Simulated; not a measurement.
## Polymorphs of V₂H

All numbers below come from DFT PBE, scalar-relativistic, plane waves, PAW. Settings: cutoff 420 eV, Γ-centred meshes no coarser than 0.19 Å⁻¹ for metals and 0.3 Å⁻¹ for insulators (2π included), Gaussian smearing.

Temperature and zero-point effects are left out. Larger cells and other orderings weren't all tried, so the list isn't exhaustive. For metals, differences of a few meV/atom aren't resolved. No run is spin-polarised.

```
#                       started from         space group  atoms  V (Å³/atom)  ΔE (meV/atom)  gap on mesh (eV)
1                      database cell       C2/m (No. 12)      3          9.6              0              0.00
2                      database cell  I4_1/amd (No. 141)     12          9.6              0              0.00
3  tetragonal zirconia type, changed  P4_2/nmc (No. 137)      6          9.9             32              0.00
4         MoSi2 (C11b) type, changed    I4/mmm (No. 139)      3          9.8            415              0.00
5             cubic Laves (C15) type     Fd-3m (No. 227)      6         13.1           1582              0.00
```

The first two are tied within the noise. The first: Space group C2/m (No. 12), monoclinic, a = 4.435 Å, b = 2.952 Å, c = 4.452 Å, β = 97.2°. V is coordinated by 1 H at 1.79 Å and 2 H at 2.08 Å; H has 2 V at 1.79 Å and 4 V at 2.08 Å. Its energy against the elements is -0.14 eV/atom. Formation energies are uncorrected and refer to the lowest elemental structures computed at the same level (H₂ as a molecule).

```xyz
3
Lattice="2.2176 -1.4762 0.0000 2.2176 1.4762 0.0000 -0.5598 0.0000 4.4167" Properties=species:S:1:pos:R:3 pbc="T T T"
V     3.0064    0.0000    3.2337
V     0.8690    0.0000    1.1830
H     2.2176    0.0000    0.0000
```

The second: Space group I4_1/amd (No. 141), tetragonal, a = 5.890 Å, c = 6.671 Å. Around V lie 1 H at 1.79 Å and 2 H at 2.08 Å; around H lie 2 V at 1.79 Å and 4 V at 2.08 Å.

Timing: 11 of the runs behind this took 4.1 s to 4.3 min of wall time each (median 27 s), on 1 to 2 threads of various Arm Neoverse and Intel Xeon processors (where recorded). For example: PBE relaxation (2 atoms), 9.1 s on one thread; PBE cell relaxation (8 runs), 8.2 s to 4.3 min each on 1 to 2 threads. Launch command of the longest: `dft run input.yaml --threads 1 --pin off --max-ram 2560MiB --backend cpu --events-out ev --progress --plain --runs-dir out`. Each time covers all that its run computed. Some hosts were shared with other jobs. The program was a development build.
